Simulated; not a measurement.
Question: Sr (fcc (Cu type), Fm-3m) is relaxed with DFT-r²SCAN with PAW potentials. What lattice parameters of the conventional cell result?

Answer: a = 6.099 Å.

Measured, for comparison: a (Å) 6.045 [static lattice; 0 K; as given in Gábor I. Csonka, John P. Perdew, Adrienn Ruzsinszky et al., Physical Review B (2009), arXiv:0903.4037] against 6.099. The calculation is for a static lattice.

Symmetry was held in the r²SCAN relaxation.

Potentials: the later of the program's two PAW sets.
